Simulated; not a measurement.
SnS in space group Pnma (No. 62; Sn on 4c, S on 4c) is relaxed with plane-wave PAW PBE. What lattice parameters of the conventional cell result?

a = 11.456 Å, b = 4.024 Å, c = 4.453 Å.

Give the free coordinates with the occupied sites.

In one choice of origin and axes:

```json
[
 {"atom": "Sn", "site": "4c", "symmetry": ".m.", "x": "0.1218", "y": "0.2500", "z": "0.1297"},
 {"atom": "S", "site": "4c", "symmetry": ".m.", "x": "0.3498", "y": "0.2500", "z": "0.0224"}
]
```

Is it a metal or does it have a gap at this level?

A gap of 0.93 eV, indirect.

Measured, for comparison: gap (eV) 1.08 [compiled measured gap; temperature not stated; as given in Manish Kothakonda, Aaron D. Kaplan, Eric B. Isaacs et al., ACS Materials Au (2022), arXiv:2208.02841] against 0.93 (no spin–orbit coupling). The calculation is for a static lattice.

The cell was relaxed with PBE under the symmetry of its start. A crystal of weakly bound layers computed without a dispersion correction: the cell and the soft elastic constants depend strongly on that. Scalar-relativistic: spin–orbit coupling is off unless named, which matters more the heavier the elements.

Potentials: the later of the program's two PAW sets.
